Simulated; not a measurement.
For rock-salt NaI, PBEsol (plane waves, PAW) gives:

- band gap at the measured cell = 3.51 eV
- elastic constant C11 = 35.9 GPa
- elastic constant C44 = 6.82 GPa
- Voigt–Reuss–Hill shear modulus = 9.18 GPa

### Question
What does B3LYP (VWN-RPA form) (PAW) give for the same quantities?

### Answer

- band gap at the measured cell: 5.06 eV (increases by 1.55 eV)
- elastic constant C11: 25.8 GPa (drops by 28 %)
- elastic constant C44: 7.80 GPa (grows by 14 %)
- Voigt–Reuss–Hill shear modulus: 8.10 GPa (decreases by 12 %)

For comparison: band gap 5.9 eV (measured, temperature not stated, not corrected to a static lattice; as tabulated in Abedi et al. (2022), arXiv:2211.14644).

Changes are worked out from the printed values.

Unless a cell is named, each level is at its own relaxed cell.

Levels without +SOC have no spin–orbit coupling; where heavier elements are present it shifts gaps, mostly down, and can invert bands. Density-functional gaps are differences of (generalised) Kohn–Sham levels.

The program's density-functional and Hartree–Fock values are scalar-relativistic unless marked +SOC, with PAW data made under PBE.
